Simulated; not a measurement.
# AlH2O (quartet): one geometry, many settings at a displaced geometry (v2)

What do other methods and options give for AlH2O (quartet) at this geometry, and how long do they take?

Program: an electronic-structure code, Gaussian basis. Level of theory: the settings change from run to run. These are calculated values, not measurements.

37 further runs of the same task are left out: 16 for a known fault of the program, 10 that didn't finish, 11 set aside as unsound or not needed.

### Step 1. The system

The geometry is a PBE0/def2-TZVP stationary point (not a proven minimum) with its atoms shifted at random (size 0.100 Å).

4 atoms, charge 0, spin multiplicity 4.

Atoms are counted from 1 here; the program's logs count them from 0.

Bond lengths: Al1–O2 1.743 Å, Al1–H3 1.800 Å, Al1–H4 1.696 Å. Angles: O2–Al1–H3 66.4°, O2–Al1–H4 65.3°, H3–Al1–H4 131.7°.

### Step 2. CCSDT(Q)/STO-3G

in.yaml reads:

```yaml
crystal:
  periodic: [false, false, false]
  atoms:
    - {symbol: Al, position_ang: [0.060716, -0.000662, 0.648845]}
    - {symbol: O, position_ang: [-0.104158, 0.007712, -1.086095]}
    - {symbol: H, position_ang: [-0.027538, -1.646810, -0.073574]}
    - {symbol: H, position_ang: [0.055571, 1.542116, -0.055360]}
basis:
  gaussian: {orbitals: STO-3G}
magnetization: {spin_polarized: false, initial_magnetization: 3}
hamiltonian: {xc: {name: PBE0}}
correlation: {method: ccsdt_q, electrons: valence}
```

Run with:

```sh
dft run in.yaml --threads 1 --pin off --events-out ev --progress --plain --max-ram 2393MiB
```

Standard output:

```text
Functional definition: PBE0
  name "PBE0"
  cite "Adamo & Barone, J. Chem. Phys. 110, 6158 (1999) doi:10.1063/1.478522"
  cite "Perdew, Burke & Ernzerhof, Phys. Rev. Lett. 77, 3865 (1996) doi:10.1103/PhysRevLett.77.3865"
  parent pbe
  parameter a = 0.25
  parameter kappa = 0.804
  parameter beta = 0.06672455060314922
  exchange = (1 - a)*pbe_x(kappa = kappa, mu = beta*pi^2/3) + a*exact_x
  correlation = pbe_c(beta = beta)
267 factors; integrals over basis functions are off by at most 4.6e-8 eV
mean field evaluation 1: about -8553.1605 eV, gradient 2.1e1 eV
mean field evaluation 2: about -8553.1717 eV, gradient 2.1e1 eV
mean field evaluation 4: about -8555.4034 eV, gradient 7.0e0 eV
mean field evaluation 8: about -8555.8282 eV, gradient 1.5e-1 eV
mean field evaluation 16: about -8555.8268 eV, gradient 3.9e-4 eV
mean field evaluation 32: about -8551.5964 eV, gradient 2.0e1 eV
mean field -8555.82678591 eV, -314.4208350344 hartree, gradient 3.6e-6 eV, S^2 3.750000; 4 other end points of the search recorded, 0 dependent functions left out
6 core orbitals not correlated: weight in the atoms' cores, before any rotation towards them, 0.999 or more for the frozen orbitals, at most 0.000 for the correlated occupied ones
reference -8537.45159764 eV, -313.7455593209 hartree; 7, 4 occupied and 3, 6 virtual orbitals, 267 factors
second order -1.68039146 eV of doubles, -0.56097151 eV of singles
cycle   1  -2.44135149 eV  change   -1.8e-1 eV  update   8.6e-2
cycle   2  -2.66826895 eV  change   -2.3e-1 eV  update   4.7e-2
cycle   3  -2.81749503 eV  change   -1.5e-1 eV  update   2.3e-2
cycle   4  -2.83440609 eV  change   -1.7e-2 eV  update   9.9e-3
cycle   5  -2.84451486 eV  change   -1.0e-2 eV  update   6.1e-3
cycle   6  -2.85195856 eV  change   -7.4e-3 eV  update   4.0e-3
cycle   7  -2.85111193 eV  change    8.5e-4 eV  update   2.2e-3
cycle   8  -2.85152119 eV  change   -4.1e-4 eV  update   1.6e-3
cycle   9  -2.85406087 eV  change   -2.5e-3 eV  update   1.1e-3
cycle  10  -2.85337877 eV  change    6.8e-4 eV  update   5.5e-4
cycle  11  -2.85336717 eV  change    1.2e-5 eV  update   3.0e-4
cycle  12  -2.85325469 eV  change    1.1e-4 eV  update   1.6e-4
cycle  13  -2.85330885 eV  change   -5.4e-5 eV  update   8.2e-5
cycle  14  -2.85335628 eV  change   -4.7e-5 eV  update   4.2e-5
cycle  15  -2.85338372 eV  change   -2.7e-5 eV  update   2.3e-5
cycle  16  -2.85336829 eV  change    1.5e-5 eV  update   1.5e-5
cycle  17  -2.85335477 eV  change    1.4e-5 eV  update   9.6e-6
cycle  18  -2.85335249 eV  change    2.3e-6 eV  update   6.9e-6
cycle  19  -2.85335100 eV  change    1.5e-6 eV  update   5.7e-6
cycle  20  -2.85335577 eV  change   -4.8e-6 eV  update   4.8e-6
cycle  21  -2.85335923 eV  change   -3.5e-6 eV  update   4.3e-6
cycle  22  -2.85335989 eV  change   -6.5e-7 eV  update   3.8e-6
cycle  23  -2.85336001 eV  change   -1.2e-7 eV  update   3.2e-6
cycle  24  -2.85336039 eV  change   -3.8e-7 eV  update   2.5e-6
cycle  25  -2.85336021 eV  change    1.7e-7 eV  update   1.9e-6
cycle  26  -2.85336060 eV  change   -3.9e-7 eV  update   1.3e-6
cycle  27  -2.85335986 eV  change    7.4e-7 eV  update   8.6e-7
cycle  28  -2.85335884 eV  change    1.0e-6 eV  update   5.6e-7
perturbative correction -0.00217193 eV, -0.0000798170 hartree
Total energy: -8540.30712841 eV, -313.8504981410 hartree
```

It took 1.3 s on 1 thread of Arm Neoverse V2, shared host.

From the report: correlation -2.8555 eV; T1 0.029; largest double amplitude 0.08. The orbitals are Kohn-Sham ones, so correlation energy and T1 don't compare with those on Hartree-Fock orbitals.

### Step 3. CASSCF(3,5)/cc-pVDZ

in.yaml, as its differences from that of step 2:

```diff
@@ -8,5 +8,4 @@
 basis:
-  gaussian: {orbitals: STO-3G}
+  gaussian: {orbitals: cc-pVDZ}
 magnetization: {spin_polarized: false, initial_magnetization: 3}
-hamiltonian: {xc: {name: PBE0}}
-correlation: {method: ccsdt_q, electrons: valence}
+correlation: {active_space: {window: {electrons: 3, orbitals: 5}, states: [{multiplicity: 4, weights: [0.5, 0.5, 1, 0.5]}]}}
```

Same command.

Standard output:

```text
Functional definition: HF
  name "HF"
  cite "Fock, Z. Phys. 61, 126 (1930) doi:10.1007/BF01340294"
  parent pbe
  exchange = exact_x
  correlation = 0
787 factors; integrals over basis functions are off by at most 1.4e-7 eV
mean field evaluation 1: about -8642.4137 eV, gradient 2.8e1 eV
mean field evaluation 2: about -8642.4588 eV, gradient 2.8e1 eV
mean field evaluation 4: about -8645.4014 eV, gradient 2.4e0 eV
mean field evaluation 8: about -8645.7303 eV, gradient 1.0e0 eV
mean field evaluation 16: about -8645.7418 eV, gradient 4.0e-2 eV
mean field evaluation 32: about -8645.6286 eV, gradient 4.1e-1 eV
mean field evaluation 64: about -8645.7356 eV, gradient 1.7e-1 eV
mean field evaluation 96: about -8645.6661 eV, gradient 1.5e0 eV
mean field evaluation 128: about -8645.5325 eV, gradient 4.0e-1 eV
mean field -8645.75693193 eV, -317.7257069440 hartree, gradient 1.9e-6 eV, S^2 3.750000; 14 other end points of the search recorded, 0 dependent functions left out
reference -8645.75693193 eV, -317.7257069440 hartree; 13, 10 occupied and 29, 32 virtual orbitals, 787 factors
state -8645.25564492 eV, -317.7072849860 hartree
state -8642.59958895 eV, -317.6096767295 hartree
state -8639.82990286 eV, -317.5078926430 hartree
state -8639.14900435 eV, -317.4828700845 hartree
1 active orbitals were swapped for others, from the solution at -8641.30724594 eV, -317.5621839997 hartree to that at -8641.33280879 eV, -317.5631234172 hartree; typed "places" are swapped only where nearly empty or full, and so, without "given_window_search", are "orbital_numbers", "shells" and a window whose orbitals a file names under [Active]
Total energy: -8641.33280879 eV, -317.5631234172 hartree
```

It took 3.1 s on 1 thread of Arm Neoverse V2, shared host.

From the report: 10 determinants; active occupations (of the averaged states) 1.00, 0.60, 0.60, 0.60, 0.20.

### Step 4. NEVPT2(7,5)/6-31G*

in.yaml, as its differences from that of step 3:

```diff
@@ -8,4 +8,6 @@
 basis:
-  gaussian: {orbitals: cc-pVDZ}
+  gaussian: {orbitals: "6-31G*", fitting: {mean_field: def2-universal-jkfit}}
 magnetization: {spin_polarized: false, initial_magnetization: 3}
-correlation: {active_space: {window: {electrons: 3, orbitals: 5}, states: [{multiplicity: 4, weights: [0.5, 0.5, 1, 0.5]}]}}
+correlation: {method: sc_nevpt2, electrons: outside_noble_gas, active_space: {window: {electrons: 7, orbitals: 5}}}
+scf: {lower_state_search: full}
+output: {forces: true}
```

The command is unchanged.

Standard output:

```text
Functional definition: HF
  name "HF"
  cite "Fock, Z. Phys. 61, 126 (1930) doi:10.1007/BF01340294"
  parent pbe
  exchange = exact_x
  correlation = 0
241 factors; integrals over basis functions are off by at most 1.1e-1 eV
mean field evaluation 1: about -8641.7698 eV, gradient 3.0e1 eV
mean field evaluation 2: about -8639.9815 eV, gradient 4.3e1 eV
mean field evaluation 4: about -8644.9777 eV, gradient 3.5e0 eV
mean field evaluation 8: about -8644.8898 eV, gradient 4.2e0 eV
mean field evaluation 16: about -8645.1970 eV, gradient 3.1e-2 eV
mean field evaluation 32: about -8645.0905 eV, gradient 6.1e-1 eV
mean field evaluation 64: about -8643.3783 eV, gradient 3.8e0 eV
mean field evaluation 96: about -8645.1674 eV, gradient 1.4e0 eV
mean field evaluation 128: about -8643.7428 eV, gradient 1.2e1 eV
mean field evaluation 160: about -8645.1160 eV, gradient 5.2e-1 eV
mean field evaluation 192: about -8645.0281 eV, gradient 5.3e-1 eV
mean field evaluation 224: about -8645.0280 eV, gradient 5.8e0 eV
mean field -8645.22714442 eV, -317.7062376119 hartree, gradient 1.9e-6 eV, S^2 3.750000; 19 other end points of the search recorded, 0 dependent functions left out
reference -8645.22714442 eV, -317.7062376119 hartree; 13, 10 occupied and 25, 28 virtual orbitals, 241 factors
state -8645.44254311 eV, -317.7141533678 hartree
state -8645.44254311 eV, -317.7141533678 hartree; corrected -8651.20482656 eV, -317.9259133789 hartree
the calculation of the forces begins
Total energy: -8651.20482656 eV, -317.9259133789 hartree
Atom 0 at     0.060716    -0.000662     0.648845 Å, force    -0.014254     0.909109    -0.413088 eV/Å
Atom 1 at    -0.104158     0.007712    -1.086095 Å, force     0.101369    -0.493886     1.039749 eV/Å
Atom 2 at    -0.027538    -1.646810    -0.073574 Å, force    -0.093078    -0.959027    -0.666314 eV/Å
Atom 3 at     0.055571     1.542116    -0.055360 Å, force     0.005963     0.543803     0.039652 eV/Å
Dipole moment:     0.057871    -0.205310     0.636042 e Å
```

It took 1.9 s on 1 thread of Arm Neoverse V2, shared host.

From the report: 10 determinants; active occupations 1.98, 1.98, 1.02, 1.02, 1.00.

### Step 5. MP2 on ROHF/6-31G

in.yaml reads:

```yaml
crystal:
  periodic: [false, false, false]
  atoms:
    - {symbol: Al, position_ang: [0.060716, -0.000662, 0.648845]}
    - {symbol: O, position_ang: [-0.104158, 0.007712, -1.086095]}
    - {symbol: H, position_ang: [-0.027538, -1.646810, -0.073574]}
    - {symbol: H, position_ang: [0.055571, 1.542116, -0.055360]}
basis:
  gaussian: {orbitals: 6-31G, fitting: {mean_field: def2-universal-jkfit}, point_charges: [{charge: 1.00, position_ang: [4.312, 0.259, -0.320]}]}
magnetization: {spin_polarized: false, initial_magnetization: 3}
correlation: {method: mp2, electrons: outside_noble_gas}
scf: {lower_state_search: full}
```

Same command.

Standard output:

```text
Functional definition: HF
  name "HF"
  cite "Fock, Z. Phys. 61, 126 (1930) doi:10.1007/BF01340294"
  parent pbe
  exchange = exact_x
  correlation = 0
241 factors; integrals over basis functions are off by at most 1.1e-1 eV
mean field evaluation 1: about -8640.3933 eV, gradient 2.9e1 eV
mean field evaluation 2: about -8638.2146 eV, gradient 4.5e1 eV
mean field evaluation 4: about -8643.7961 eV, gradient 4.0e0 eV
mean field evaluation 8: about -8644.0315 eV, gradient 2.6e-1 eV
mean field evaluation 16: about -8643.7416 eV, gradient 4.4e0 eV
mean field evaluation 32: about -8643.9704 eV, gradient 7.9e-1 eV
mean field evaluation 64: about -8643.9342 eV, gradient 2.8e0 eV
mean field evaluation 96: about -8618.2053 eV, gradient 7.1e1 eV
mean field evaluation 128: about -8639.0106 eV, gradient 3.3e1 eV
mean field evaluation 160: about -8644.0283 eV, gradient 6.4e-1 eV
mean field evaluation 192: about -8643.8339 eV, gradient 8.0e-1 eV
mean field -8644.04127855 eV, -317.6626578451 hartree, gradient 2.2e-6 eV, S^2 3.750000; 14 other end points of the search recorded, 0 dependent functions left out
mean field evaluation 224: about -8644.5985 eV, gradient 5.7e-1 eV
6 core orbitals not correlated: weight in the atoms' cores, before any rotation towards them, 1.000 or more for the frozen orbitals, at most 0.000 for the correlated occupied ones
reference -8644.04127855 eV, -317.6626578451 hartree; 7, 4 occupied and 13, 16 virtual orbitals, 241 factors
second order -3.47366472 eV of doubles, -0.29874371 eV of singles
Total energy: -8647.81368698 eV, -317.8012912978 hartree
```

It took 0.78 s on 1 thread of Arm Neoverse V2, shared host.

### Step 6. MP2 on ROHF/cc-pVDZ

in.yaml reads:

```yaml
crystal:
  periodic: [false, false, false]
  atoms:
    - {symbol: Al, position_ang: [0.060716, -0.000662, 0.648845]}
    - {symbol: O, position_ang: [-0.104158, 0.007712, -1.086095]}
    - {symbol: H, position_ang: [-0.027538, -1.646810, -0.073574]}
    - {symbol: H, position_ang: [0.055571, 1.542116, -0.055360]}
basis:
  gaussian: {orbitals: cc-pVDZ}
magnetization: {spin_polarized: false, initial_magnetization: 3}
correlation: {method: mp2, electrons: valence}
```

The command is unchanged.

Standard output:

```text
Functional definition: HF
  name "HF"
  cite "Fock, Z. Phys. 61, 126 (1930) doi:10.1007/BF01340294"
  parent pbe
  exchange = exact_x
  correlation = 0
395 factors; integrals over basis functions are off by at most 1.1e-3 eV
mean field evaluation 1: about -8642.4141 eV, gradient 2.8e1 eV
mean field evaluation 2: about -8642.4587 eV, gradient 2.8e1 eV
mean field evaluation 4: about -8645.4012 eV, gradient 2.4e0 eV
mean field evaluation 8: about -8645.7301 eV, gradient 1.0e0 eV
mean field evaluation 16: about -8645.7416 eV, gradient 4.0e-2 eV
mean field evaluation 32: about -8645.6521 eV, gradient 3.7e-1 eV
mean field evaluation 64: about -8645.6738 eV, gradient 2.8e0 eV
mean field evaluation 96: about -8641.5506 eV, gradient 2.2e1 eV
mean field evaluation 128: about -8644.2337 eV, gradient 1.9e0 eV
mean field -8645.75670028 eV, -317.7256984308 hartree, gradient 1.8e-6 eV, S^2 3.750000; 14 other end points of the search recorded, 0 dependent functions left out
mean field evaluation 160: about -8646.2429 eV, gradient 6.1e-1 eV
mean field evaluation 192: about -8645.9403 eV, gradient 7.1e-1 eV
6 core orbitals not correlated: weight in the atoms' cores, before any rotation towards them, 1.000 or more for the frozen orbitals, at most 0.000 for the correlated occupied ones
reference -8645.75670028 eV, -317.7256984308 hartree; 7, 4 occupied and 29, 32 virtual orbitals, 395 factors
second order -5.95968392 eV of doubles, -0.23544991 eV of singles
Total energy: -8651.95183411 eV, -317.9533654000 hartree
```

It took 1.3 s on 1 thread of Arm Neoverse V2, shared host.

(Part 1 of 2 ends here.)
